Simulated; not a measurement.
**Al2H2 (triplet): correlated methods under varied settings at distance Al1–H3 = 5.303 Å**

What do other methods and options give for Al2H2 (triplet) at this geometry, and how long do they take?

Program: an electronic-structure code, Gaussian basis. Level of theory: the settings change from run to run. These are calculated values, not measurements.

17 further runs of the same task are left out: 15 that didn't finish, 2 set aside as unsound or not needed.

## Step 1: What is computed

The geometry derives from a PBE0/def2-TZVP stationary point (not a proven minimum). One bond is set to the value named and the two fragments are kept rigid.

4 atoms, charge 0, spin multiplicity 3.

Atoms are counted from 1 here; the program's logs count them from 0.

Bond lengths: Al1–Al2 2.545 Å, Al1–H4 1.589 Å. Angles: Al2–Al1–H4 116.8°.

## Step 2: CASCI(6,6)/6-31G

in.yaml reads:

```yaml
crystal:
  periodic: [false, false, false]
  atoms:
    - {symbol: Al, position_ang: [0.000000, -0.059712, -1.170836]}
    - {symbol: Al, position_ang: [0.000000, -0.059712, 1.374264]}
    - {symbol: H, position_ang: [0.000000, 4.674993, -3.559219]}
    - {symbol: H, position_ang: [0.000000, -1.478112, -1.886336]}
basis:
  gaussian: {orbitals: 6-31G}
magnetization: {spin_polarized: false, initial_magnetization: 2}
correlation: {active_space: {window: {electrons: 6, orbitals: 6}, fixed_orbitals: true}}
```

Run with:

```
> dft run in.yaml --threads 1 --pin off --events-out ev --progress --plain --max-ram 2393MiB
```

The program printed:

```text
Functional definition: HF
  name "HF"
  cite "Fock, Z. Phys. 61, 126 (1930) doi:10.1007/BF01340294"
  parent pbe
  exchange = exact_x
  correlation = 0
340 factors; integrals over basis functions are off by at most 2.3e-4 eV
mean field evaluation 1: about -13184.7708 eV, gradient 1.2e1 eV
mean field evaluation 2: about -13184.7741 eV, gradient 1.2e1 eV
mean field evaluation 4: about -13190.8341 eV, gradient 5.9e0 eV
mean field evaluation 8: about -13191.4172 eV, gradient 1.4e0 eV
mean field evaluation 16: about -13191.4457 eV, gradient 7.3e-6 eV
mean field evaluation 32: about -13191.6079 eV, gradient 5.1e-6 eV
mean field evaluation 64: about -13191.6070 eV, gradient 7.6e-2 eV
mean field evaluation 96: about -13186.1680 eV, gradient 2.6e0 eV
mean field evaluation 128: about -13191.4305 eV, gradient 8.5e-1 eV
mean field -13191.60788853 eV, -484.7826483104 hartree, gradient 2.2e-6 eV, S^2 2.000000; 11 other end points of the search recorded, 0 dependent functions left out
reference -13191.60788853 eV, -484.7826483104 hartree; 15, 13 occupied and 15, 17 virtual orbitals, 340 factors
state -13191.97602647 eV, -484.7961771301 hartree
Total energy: -13191.97602647 eV, -484.7961771301 hartree
```

Run time: 0.6 s. Hardware: 1 thread of Intel Xeon 6975P-C, shared host.

From the report: 200 determinants; active occupations 2.00, 1.90, 1.00, 1.00, 0.10, 0.01.

## Step 3: NEVPT4(SD)(2,5)/6-31G

Changes to in.yaml since step 2:

```diff
@@ -8,4 +8,4 @@
 basis:
-  gaussian: {orbitals: 6-31G}
+  gaussian: {orbitals: 6-31G, fitting: {mean_field: def2-universal-jkfit}}
 magnetization: {spin_polarized: false, initial_magnetization: 2}
-correlation: {active_space: {window: {electrons: 6, orbitals: 6}, fixed_orbitals: true}}
+correlation: {method: fic_nevpt4_sd, electrons: outside_noble_gas, active_space: {window: {electrons: 2, orbitals: 5}, states: [{multiplicity: 3, weights: [0.5, 1, 1]}], root: 2}}
```

Launched as before.

The program printed:

```text
Functional definition: HF
  name "HF"
  cite "Fock, Z. Phys. 61, 126 (1930) doi:10.1007/BF01340294"
  parent pbe
  exchange = exact_x
  correlation = 0
292 factors; integrals over basis functions are off by at most 2.1e-1 eV
mean field evaluation 1: about -13184.7673 eV, gradient 1.2e1 eV
mean field evaluation 2: about -13179.1506 eV, gradient 1.4e1 eV
mean field evaluation 4: about -13191.0520 eV, gradient 4.3e0 eV
mean field evaluation 8: about -13191.4352 eV, gradient 8.6e-1 eV
mean field evaluation 16: about -13191.4067 eV, gradient 2.8e0 eV
mean field evaluation 32: about -13191.5120 eV, gradient 6.0e-1 eV
mean field evaluation 64: about -13190.3355 eV, gradient 3.0e0 eV
mean field evaluation 96: about -13179.1497 eV, gradient 1.4e1 eV
mean field -13191.60801806 eV, -484.7826530706 hartree, gradient 2.3e-6 eV, S^2 2.000000; 11 other end points of the search recorded, 0 dependent functions left out
reference -13191.60801806 eV, -484.7826530706 hartree; 15, 13 occupied and 15, 17 virtual orbitals, 292 factors
state -13191.52679105 eV, -484.7796680330 hartree
state -13191.42808065 eV, -484.7760404927 hartree
state -13190.18037984 eV, -484.7301883337 hartree
state -13191.52679105 eV, -484.7796680330 hartree; corrected -13193.79680260 eV, -484.8630894187 hartree
state -13191.42808065 eV, -484.7760404927 hartree; corrected -13193.84171042 eV, -484.8647397508 hartree
state -13190.18037984 eV, -484.7301883337 hartree; corrected -13192.55692610 eV, -484.8175247980 hartree
WARN: 1 active orbitals are nearly empty or full. The corrections depend on them more than the energy does, and are more stable in an active space without them
Total energy: -13192.55692610 eV, -484.8175247980 hartree
```

Wall time 2.6 s (1 thread of Intel Xeon 6975P-C, shared host).

From the report: 17 determinants; active occupations (of the averaged states) 1.00, 0.40, 0.40, 0.20, 0.00. The report marks this result as in doubt.

## Step 4: NEVPT2(4,8)/6-31G

in.yaml reads:

```yaml
crystal:
  periodic: [false, false, false]
  atoms:
    - {symbol: Al, position_ang: [0.000000, -0.059712, -1.170836]}
    - {symbol: Al, position_ang: [0.000000, -0.059712, 1.374264]}
    - {symbol: H, position_ang: [0.000000, 4.674993, -3.559219]}
    - {symbol: H, position_ang: [0.000000, -1.478112, -1.886336]}
basis:
  gaussian: {orbitals: 6-31G}
magnetization: {spin_polarized: false, initial_magnetization: 2}
correlation: {method: sc_nevpt2, electrons: all, active_space: {window: {electrons: 4, orbitals: 8}, states: [{multiplicity: 3, weights: [1, 1, 0.5]}, {multiplicity: 5, weights: [1]}], root: 2}}
scf: {lower_state_search: full}
output: {forces: true}
```

The command is unchanged.

The program printed:

```text
Functional definition: HF
  name "HF"
  cite "Fock, Z. Phys. 61, 126 (1930) doi:10.1007/BF01340294"
  parent pbe
  exchange = exact_x
  correlation = 0
594 factors; integrals over basis functions are off by at most 1.4e-7 eV
mean field evaluation 1: about -13184.7702 eV, gradient 1.2e1 eV
mean field evaluation 2: about -13184.7738 eV, gradient 1.2e1 eV
mean field evaluation 4: about -13190.8359 eV, gradient 5.9e0 eV
mean field evaluation 8: about -13191.4172 eV, gradient 1.4e0 eV
mean field evaluation 16: about -13191.4458 eV, gradient 1.1e-5 eV
mean field evaluation 32: about -13191.6080 eV, gradient 4.9e-4 eV
mean field evaluation 64: about -13191.2957 eV, gradient 3.0e0 eV
mean field evaluation 96: about -13187.6252 eV, gradient 3.7e0 eV
mean field evaluation 128: about -13191.0493 eV, gradient 4.3e0 eV
mean field evaluation 160: about -13139.3784 eV, gradient 1.7e2 eV
mean field evaluation 192: about -13191.6079 eV, gradient 2.3e-2 eV
mean field evaluation 224: about -13161.2783 eV, gradient 7.7e1 eV
mean field -13191.60796100 eV, -484.7826509738 hartree, gradient 2.2e-6 eV, S^2 2.000000; 16 other end points of the search recorded, 0 dependent functions left out
reference -13191.60796100 eV, -484.7826509738 hartree; 15, 13 occupied and 15, 17 virtual orbitals, 594 factors
state -13192.39915263 eV, -484.8117267299 hartree
state -13192.34424514 eV, -484.8097089168 hartree
state -13191.64225253 eV, -484.7839111643 hartree
state -13192.39915263 eV, -484.8117267299 hartree; corrected -13193.74281685 eV, -484.8611054790 hartree
state -13192.34424514 eV, -484.8097089168 hartree; corrected -13193.65116258 eV, -484.8577372468 hartree
state -13191.64225253 eV, -484.7839111643 hartree; corrected -13192.99985048 eV, -484.8338019686 hartree
state -13191.64000033 eV, -484.7838283973 hartree
state -13191.64000033 eV, -484.7838283973 hartree; corrected -13192.99744943 eV, -484.8337137319 hartree
the calculation of the forces begins
WARN: the results are in doubt because close orbitals or states may skew the forces
Total energy: -13192.99985048 eV, -484.8338019686 hartree
Atom 0 at     0.000000    -0.059712    -1.170836 Å, force     0.000000     0.031055     0.426531 eV/Å
Atom 1 at     0.000000    -0.059712     1.374264 Å, force    -0.000000     0.146316    -0.078777 eV/Å
Atom 2 at     0.000000     4.674993    -3.559219 Å, force    -0.000000    -0.004093     0.002095 eV/Å
Atom 3 at     0.000000    -1.478112    -1.886336 Å, force     0.000000    -0.173278    -0.349848 eV/Å
Dipole moment:    -0.000000     0.073127     0.211158 e Å
In doubt: close orbitals or states may skew the forces
```

Wall time 4 s (1 thread of Intel Xeon 6975P-C, shared host).

From the report: 384 determinants; active occupations (of the averaged states) 1.47, 1.00, 0.74, 0.70, 0.05, 0.03, 0.01, 0.00. Mind the lines of doubt at the end of the log.

## Step 5: BCCD on ROHF/def2-mTZVP

in.yaml reads:

```yaml
crystal:
  periodic: [false, false, false]
  atoms:
    - {symbol: Al, position_ang: [0.000000, -0.059712, -1.170836]}
    - {symbol: Al, position_ang: [0.000000, -0.059712, 1.374264]}
    - {symbol: H, position_ang: [0.000000, 4.674993, -3.559219]}
    - {symbol: H, position_ang: [0.000000, -1.478112, -1.886336]}
basis:
  gaussian: {orbitals: def2-mTZVP}
magnetization: {spin_polarized: false, initial_magnetization: 2}
correlation: {method: bccd, electrons: valence}
```

The command is unchanged.

The program printed:

```text
Functional definition: HF
  name "HF"
  cite "Fock, Z. Phys. 61, 126 (1930) doi:10.1007/BF01340294"
  parent pbe
  exchange = exact_x
  correlation = 0
458 factors; integrals over basis functions are off by at most 5.7e-4 eV
mean field evaluation 1: about -13186.1671 eV, gradient 1.2e1 eV
mean field evaluation 2: about -13186.2477 eV, gradient 1.3e1 eV
mean field evaluation 4: about -13192.1909 eV, gradient 6.5e0 eV
mean field evaluation 8: about -13192.7590 eV, gradient 1.1e0 eV
mean field evaluation 16: about -13192.7878 eV, gradient 2.1e-3 eV
mean field evaluation 32: about -13192.9569 eV, gradient 3.3e-2 eV
mean field evaluation 64: about -13192.7878 eV, gradient 8.2e-4 eV
mean field evaluation 96: about -13192.9565 eV, gradient 5.7e-2 eV
mean field evaluation 128: about -13192.9344 eV, gradient 7.1e-1 eV
mean field evaluation 160: about -13187.4367 eV, gradient 9.3e0 eV
mean field evaluation 192: about -13186.5178 eV, gradient 1.2e0 eV
mean field evaluation 224: about -13189.6241 eV, gradient 6.8e0 eV
mean field evaluation 256: about -13185.4283 eV, gradient 1.1e1 eV
mean field evaluation 288: about -13190.8065 eV, gradient 3.9e-1 eV
mean field evaluation 320: about -13188.2495 eV, gradient 2.1e-2 eV
mean field evaluation 352: about -13190.2748 eV, gradient 3.0e-2 eV
mean field evaluation 384: about -13187.4367 eV, gradient 9.3e0 eV
mean field evaluation 416: about -13192.9126 eV, gradient 1.7e-1 eV
mean field evaluation 448: about -13192.7878 eV, gradient 2.3e-2 eV
mean field evaluation 480: about -13190.8143 eV, gradient 1.2e-1 eV
mean field evaluation 512: about -13188.4223 eV, gradient 1.9e0 eV
mean field evaluation 544: about -13188.1657 eV, gradient 6.1e-1 eV
mean field evaluation 576: about -13188.1685 eV, gradient 6.1e-4 eV
mean field evaluation 608: about -13187.7130 eV, gradient 3.6e0 eV
mean field evaluation 640: about -13186.9541 eV, gradient 6.9e-4 eV
mean field evaluation 672: about -13186.7352 eV, gradient 6.6e-3 eV
mean field evaluation 704: about -13186.7716 eV, gradient 2.8e0 eV
mean field evaluation 736: about -13185.7897 eV, gradient 9.9e-3 eV
mean field evaluation 768: about -13187.8700 eV, gradient 1.2e1 eV
mean field evaluation 800: about -13192.9559 eV, gradient 1.8e-1 eV
mean field evaluation 832: about -13191.5805 eV, gradient 5.3e-3 eV
mean field evaluation 864: about -13188.5159 eV, gradient 1.2e-1 eV
mean field evaluation 896: about -13190.6451 eV, gradient 2.6e0 eV
mean field -13192.95689675 eV, -484.8322234480 hartree, gradient 1.5e-6 eV, S^2 2.000000; 14 other end points of the search recorded, 0 dependent functions left out
mean field evaluation 928: about -13189.9290 eV, gradient 5.1e0 eV
mean field evaluation 960: about -13193.2414 eV, gradient 2.9e-4 eV
mean field evaluation 992: about -13193.2310 eV, gradient 3.1e-1 eV
mean field evaluation 1024: about -13193.1348 eV, gradient 1.6e-2 eV
mean field evaluation 1056: about -13192.8529 eV, gradient 3.2e-3 eV
mean field evaluation 1088: about -13192.1563 eV, gradient 2.9e0 eV
mean field evaluation 1120: about -13192.3151 eV, gradient 2.8e0 eV
mean field evaluation 1152: about -13193.2414 eV, gradient 1.3e-3 eV
determinant -13192.95689675 eV, -484.8322234480 hartree, with singles and doubles -13195.92117283 eV, -484.9411585850 hartree
determinant -13192.78784443 eV, -484.8260108900 hartree, with singles and doubles -13195.94193222 eV, -484.9419214783 hartree
determinant -13191.58050497 eV, -484.7816419833 hartree, with singles and doubles -13194.75219157 eV, -484.8981993158 hartree
determinant -13190.81610179 eV, -484.7535506845 hartree, with singles and doubles -13194.13934607 eV, -484.8756776591 hartree
determinant -13190.27472339 eV, -484.7336553954 hartree, with singles and doubles -13193.78279003 eV, -484.8625744664 hartree
determinant -13192.95689675 eV, -484.8322234480 hartree, with singles and doubles -13195.92096291 eV, -484.9411508704 hartree
determinant -13192.78784443 eV, -484.8260108900 hartree, with singles and doubles -13195.92847400 eV, -484.9414268980 hartree
10 core orbitals not correlated: weight in the atoms' cores, before any rotation towards them, 1.000 or more for the frozen orbitals, at most 0.000 for the correlated occupied ones
reference -13192.95689675 eV, -484.8322234480 hartree; 5, 3 occupied and 35, 37 virtual orbitals, 458 factors
second order -2.03036000 eV of doubles, -0.04717031 eV of singles
cycle   1  -2.99861193 eV  change   -3.5e-2 eV  update   3.2e-2
cycle   2  -2.97711427 eV  change    2.1e-2 eV  update   1.1e-2
cycle   3  -2.96541249 eV  change    1.2e-2 eV  update   6.7e-3
cycle   4  -2.96445793 eV  change    9.5e-4 eV  update   4.0e-3
cycle   5  -2.96528971 eV  change   -8.3e-4 eV  update   2.6e-3
cycle   6  -2.96525655 eV  change    3.3e-5 eV  update   1.6e-3
cycle   7  -2.96496343 eV  change    2.9e-4 eV  update   1.0e-3
cycle   8  -2.96486547 eV  change    9.8e-5 eV  update   5.9e-4
cycle   9  -2.96485091 eV  change    1.5e-5 eV  update   3.2e-4
cycle  10  -2.96485931 eV  change   -8.4e-6 eV  update   1.8e-4
cycle  11  -2.96485452 eV  change    4.8e-6 eV  update   1.1e-4
cycle  12  -2.96487907 eV  change   -2.5e-5 eV  update   6.1e-5
cycle  13  -2.96489633 eV  change   -1.7e-5 eV  update   3.3e-5
cycle  14  -2.96490237 eV  change   -6.0e-6 eV  update   1.7e-5
cycle  15  -2.96490376 eV  change   -1.4e-6 eV  update   8.7e-6
Total energy: -13195.92180050 eV, -484.9411816514 hartree
```

Wall time 6 s (1 thread of Intel Xeon 6975P-C, shared host).

From the report: correlation -2.9649 eV; largest double amplitude 0.09.

## Step 6: CCSD(T) on ROHF/6-31G

Changes to in.yaml since step 5:

```diff
@@ -8,4 +8,6 @@
 basis:
-  gaussian: {orbitals: def2-mTZVP}
+  gaussian: {orbitals: 6-31G}
 magnetization: {spin_polarized: false, initial_magnetization: 2}
-correlation: {method: bccd, electrons: valence}
+correlation: {method: ccsd_t, electrons: outside_noble_gas}
+scf: {lower_state_search: off}
+output: {forces: true}
```

Launched as before.

The program printed:

```text
Functional definition: HF
  name "HF"
  cite "Fock, Z. Phys. 61, 126 (1930) doi:10.1007/BF01340294"
  parent pbe
  exchange = exact_x
  correlation = 0
these checks for a lower state are left out or cut short: starts, cluster_reference, orbital_swaps, neighbouring_geometries, increment
340 factors; integrals over basis functions are off by at most 2.3e-4 eV
mean field evaluation 1: about -13184.7708 eV, gradient 1.2e1 eV
mean field evaluation 2: about -13184.7741 eV, gradient 1.2e1 eV
mean field evaluation 4: about -13190.8341 eV, gradient 5.9e0 eV
mean field evaluation 8: about -13191.4172 eV, gradient 1.4e0 eV
mean field evaluation 16: about -13191.4457 eV, gradient 7.3e-6 eV
mean field evaluation 32: about -13191.6079 eV, gradient 5.1e-6 eV
mean field -13191.60788853 eV, -484.7826483104 hartree, gradient 2.2e-6 eV, S^2 2.000000; 1 other end points of the search recorded, 0 dependent functions left out
10 core orbitals not correlated: weight in the atoms' cores, before any rotation towards them, 1.000 or more for the frozen orbitals, at most 0.000 for the correlated occupied ones
reference -13191.60788853 eV, -484.7826483104 hartree; 5, 3 occupied and 15, 17 virtual orbitals, 340 factors
second order -1.39795487 eV of doubles, -0.03594659 eV of singles
cycle   1  -1.86768861 eV  change   -4.3e-1 eV  update   9.0e-2
cycle   2  -2.16969960 eV  change   -3.0e-1 eV  update   5.3e-2
cycle   3  -2.20531665 eV  change   -3.6e-2 eV  update   3.0e-2
cycle   4  -2.24318748 eV  change   -3.8e-2 eV  update   2.2e-2
cycle   5  -2.26235151 eV  change   -1.9e-2 eV  update   1.3e-2
cycle   6  -2.26037092 eV  change    2.0e-3 eV  update   6.0e-3
cycle   7  -2.27032963 eV  change   -1.0e-2 eV  update   2.8e-3
cycle   8  -2.26919175 eV  change    1.1e-3 eV  update   1.5e-3
cycle   9  -2.26854936 eV  change    6.4e-4 eV  update   7.4e-4
cycle  10  -2.26934217 eV  change   -7.9e-4 eV  update   3.7e-4
cycle  11  -2.26927911 eV  change    6.3e-5 eV  update   1.9e-4
cycle  12  -2.26936170 eV  change   -8.3e-5 eV  update   9.9e-5
cycle  13  -2.26931101 eV  change    5.1e-5 eV  update   5.4e-5
cycle  14  -2.26932472 eV  change   -1.4e-5 eV  update   2.8e-5
cycle  15  -2.26934012 eV  change   -1.5e-5 eV  update   1.4e-5
cycle  16  -2.26934176 eV  change   -1.6e-6 eV  update   6.5e-6
cycle  17  -2.26934272 eV  change   -9.6e-7 eV  update   3.0e-6
cycle  18  -2.26934226 eV  change    4.6e-7 eV  update   1.8e-6
cycle  19  -2.26934305 eV  change   -7.9e-7 eV  update   1.2e-6
cycle  20  -2.26934333 eV  change   -2.9e-7 eV  update   8.1e-7
cycle  21  -2.26934324 eV  change    9.9e-8 eV  update   6.5e-7
cycle  22  -2.26934300 eV  change    2.4e-7 eV  update   4.6e-7
cycle  23  -2.26934300 eV  change   -5.3e-9 eV  update   2.9e-7
cycle  24  -2.26934296 eV  change    4.4e-8 eV  update   1.8e-7
cycle  25  -2.26934295 eV  change    9.9e-9 eV  update   1.2e-7
cycle  26  -2.26934287 eV  change    8.3e-8 eV  update   7.5e-8
perturbative correction -0.05415288 eV, -0.0019900816 hartree
the calculation of the forces begins
Total energy: -13193.93138427 eV, -484.8680352042 hartree
Atom 0 at     0.000000    -0.059712    -1.170836 Å, force    -0.000000     0.717608    -0.715294 eV/Å
Atom 1 at     0.000000    -0.059712     1.374264 Å, force    -0.000000     0.105933     1.322453 eV/Å
Atom 2 at     0.000000     4.674993    -3.559219 Å, force    -0.000000     0.001431    -0.000770 eV/Å
Atom 3 at     0.000000    -1.478112    -1.886336 Å, force     0.000000    -0.824972    -0.606390 eV/Å
Dipole moment:    -0.000000    -0.019769     0.093728 e Å
Checks for a lower state left out: starts, cluster_reference, orbital_swaps, neighbouring_geometries, increment
```

Run time: 0.66 s. Hardware: 1 thread of Intel Xeon 6975P-C, shared host.

From the report: correlation -2.3235 eV; T1 0.091; largest double amplitude 0.13.

[end of part 1 of 2]
